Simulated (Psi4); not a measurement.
CH$_{2}$F$_{2}$, charge -1, doublet, at the geometry of the source list (a state made from the parent by changing its charge; the spin is typed, not shown lowest) (a gas-phase anion, which may not be bound at this level); WB97M-V/6-31G** (Psi4).

Psi4 was given this input:
```
memory 2 GB

molecule {
-1 2
  F    -1.06630000   -0.74440000   -0.06750000
  C    -0.00230000    0.07460000    0.00820000
  F     1.10940000   -0.67610000   -0.08880000
  H    -0.00830000    0.57280000    0.98710000
  H    -0.03250000    0.77310000   -0.83900000
}

set basis 6-31g**
set reference uks

energy('wb97m-v')
print_variables()
```

**Question.** What does Psi4 print? Leave out banner, timings and long lists.

**Answer.** 
```
   => Loading Basis Set <=

    Name: 6-31G**
    Role: ORBITAL
    Keyword: BASIS

         ---------------------------------------------------------
                                   SCF
               by Justin Turney, Rob Parrish, Andy Simmonett
                          and Daniel G. A. Smith
                              UKS Reference
         ---------------------------------------------------------

  ==> Geometry <==

    Molecular point group: c1
    Full point group: C1

    Geometry (in Angstrom), charge = -1, multiplicity = 2:

       Center              X                  Y                   Z               Mass
    ------------   -----------------  -----------------  -----------------  -----------------
         F           -1.080721774457    -0.268829306004    -0.015170390595    18.998403162730
         C           -0.016721774457     0.550170693996     0.060529609405    12.000000000000
         F            1.094978225543    -0.200529306004    -0.036470390595    18.998403162730
         H           -0.022721774457     1.048370693996     1.039429609405     1.007825032230
         H           -0.046921774457     1.248670693996    -0.786670390595     1.007825032230

  Running in c1 symmetry.

  Rotational constants: A =      1.65371  B =      0.36086  C =      0.31505 [cm^-1]
  Rotational constants: A =  49576.85856  B =  10818.20833  C =   9444.98041 [MHz]
  Nuclear repulsion =   77.819809352036870

  Charge       = -1
  Multiplicity = 2
  Electrons    = 27
  Nalpha       = 14
  Nbeta        = 13

  ==> Algorithm <==

  SCF Algorithm Type is DF.
  DIIS enabled.
  MOM disabled.
  Fractional occupation disabled.
  Guess Type is SAD.
  Energy threshold   = 1.00e-06
  Density threshold  = 1.00e-06
  Integral threshold = 1.00e-12

  ==> Primary Basis <==

  Basis Set: 6-31G**
    Blend: 6-31G**
    Number of shells: 24
    Number of basis functions: 55
    Number of Cartesian functions: 55
    Spherical Harmonics?: false
    Max angular momentum: 2

  ==> DFT Potential <==

   => LibXC <=

    Version 7.1.2
    S. Lehtola, C. Steigemann, M. J. T. Oliveira, and M. A. L. Marques,  SoftwareX 7, 1–5 (2018) (10.1016/j.softx.2017.11.002)

   => Composite Functional: WB97M-V <=

    wB97M-V Hyb-GGA Exchange-Correlation Functional

    N. Mardirossian and M. Head-Gordon,  J. Chem. Phys. 144, 214110 (2016) (10.1063/1.4952647)

    Deriv               =              1
    GGA                 =           TRUE
    Meta                =           TRUE

    Exchange Hybrid     =           TRUE
    MP2 Hybrid          =          FALSE

   => Exchange-Correlation Functionals <=

    1.0000   wB97M-V exchange-correlation functional

   => Exact (HF) Exchange <=

    0.8500            HF,LR [omega = 0.3000]
    0.1500               HF

   => LibXC Density Thresholds  <==

    XC_HYB_MGGA_XC_WB97M_V:  1.00E-13

   => VV10 Non-Local Parameters <=

    VV10 B              =     6.0000E+00
    VV10 C              =     1.0000E-02

   => Molecular Quadrature <=

    Radial Scheme          =       TREUTLER
    Pruning Scheme         =           NONE
    Nuclear Scheme         =       TREUTLER

    Blocking Scheme        =         OCTREE
    BS radius alpha        =              1
    Pruning alpha          =              1
    Radial Points          =             75
    Spherical Points       =            302
    Total Points           =         108470
    Total Blocks           =            876
    Max Points             =            256
    Max Functions          =             54
    Weights Tolerance      =       1.00E-15

   => Loading Basis Set <=

    Name: (6-31G** AUX)
    Role: JKFIT
    Keyword: DF_BASIS_SCF

  ==> Integral Setup <==

  SCF_SUBTYPE=INCORE selected. In-core MEM_DF algorithm will be used.
  Using in-core AOs.

  ==> MemDFJK: Density-Fitted J/K Matrices <==

    J tasked:                   Yes
    K tasked:                   Yes
    wK tasked:                  Yes
    Omega:                3.000E-01
[...]

   -------------------------
    Irrep   Nso     Nmo
   -------------------------
     A         55      55
   -------------------------
    Total      55      55
   -------------------------

  ==> Iterations <==

                           Total Energy        Delta E     RMS |[F,P]|

   @DF-UKS iter SAD:  -238.45353311288900   -2.38454e+02   0.00000e+00
   @DF-UKS iter   1:  -238.54598372679806   -9.24506e-02   9.05522e-03 DIIS/ADIIS
   @DF-UKS iter   2:  -238.59852122097621   -5.25375e-02   7.55176e-03 DIIS/ADIIS
   @DF-UKS iter   3:  -238.65060607043051   -5.20848e-02   6.34160e-04 DIIS/ADIIS
   @DF-UKS iter   4:  -238.65118367484385   -5.77604e-04   3.05211e-04 DIIS/ADIIS
   @DF-UKS iter   5:  -238.65134414297282   -1.60468e-04   1.00434e-04 DIIS/ADIIS
   @DF-UKS iter   6:  -238.65137014287149   -2.59999e-05   1.90770e-05 DIIS
   @DF-UKS iter   7:  -238.65137279368915   -2.65082e-06   4.57214e-06 DIIS
   @DF-UKS iter   8:  -238.65137298621758   -1.92528e-07   2.13090e-06 DIIS
   @DF-UKS iter   9:  -238.65137309635210   -1.10135e-07   2.26809e-06 DIIS
   @DF-UKS iter  10:  -238.65137308289138    1.34607e-08   2.22934e-06 DIIS
   @DF-UKS iter  11:  -238.65137285687354    2.26018e-07   1.27821e-06 DIIS
   @DF-UKS iter  12:  -238.65137279169960    6.51739e-08   2.34402e-07 DIIS
  Energy and wave function converged.

  ==> Post-Iterations <==

   Electrons on quadrature grid:
      Nalpha   =   13.9999972558 ; deviation = -2.744e-06
      Nbeta    =   13.0000004026 ; deviation = 4.026e-07
      Ntotal   =   26.9999976584 ; deviation = -2.342e-06

   @Spin Contamination Metric:   1.199401362E-03
   @S^2 Expected:                7.500000000E-01
   @S^2 Observed:                7.511994014E-01
   @S   Expected:                5.000000000E-01
   @S   Observed:                5.000000000E-01

    Orbital Energies [Eh]
    ---------------------

    Alpha Occupied:

[...]
    Alpha Virtual:

[...]
    Beta Occupied:

[...]
      13A     -0.116355

    Beta Virtual:

[...]
    Final Occupation by Irrep:
              A
    DOCC [    13 ]
    SOCC [     1 ]
    NA   [    14 ]
    NB   [    13 ]

  @DF-UKS Final Energy:  -238.65137279169960

   => Energetics <=

    Nuclear Repulsion Energy =             77.8198093520368701
    One-Electron Energy =                -493.5763211710577707
    Two-Electron Energy =                 196.8996475934031025
    DFT Exchange-Correlation Energy =     -19.9050079570569771
    Empirical Dispersion Energy =           0.0000000000000000
    VV10 Nonlocal Energy =                  0.1104993909751635
    Total Energy =                       -238.6513727916996004

  UHF NO Occupations:
  HONO-2 :   12  A 1.9999196
  HONO-1 :   13  A 1.9996064
  HONO-0 :   14  A 1.0000000
  LUNO+0 :   15  A 0.0003936
  LUNO+1 :   16  A 0.0000804
  LUNO+2 :   17  A 0.0000457
  LUNO+3 :   18  A 0.0000431

Computation Completed

Properties will be evaluated at   0.000000,   0.000000,   0.000000 [a0]

Properties computed using the SCF density matrix

 Multipole Moments:

 ------------------------------------------------------------------------------------
     Multipole            Electronic (a.u.)      Nuclear  (a.u.)        Total (a.u.)
 ------------------------------------------------------------------------------------

 L = 1.  Multiply by 2.5417464519 to convert [e a0] to [Debye]
 Dipole X            :          0.0976272           -0.0787376            0.0188897
 Dipole Y            :         -3.2247568            2.5961776           -0.6285791
 Dipole Z            :         -0.3548215            0.2856696           -0.0691519
 Magnitude           :                                                    0.6326535

 ------------------------------------------------------------------------------------

  Variable Map:
  ----------------------------------------------------------------------------
[...]
  Array Variable Map:
  ----------------------------------------------------------------------------
[...]
[...]
```
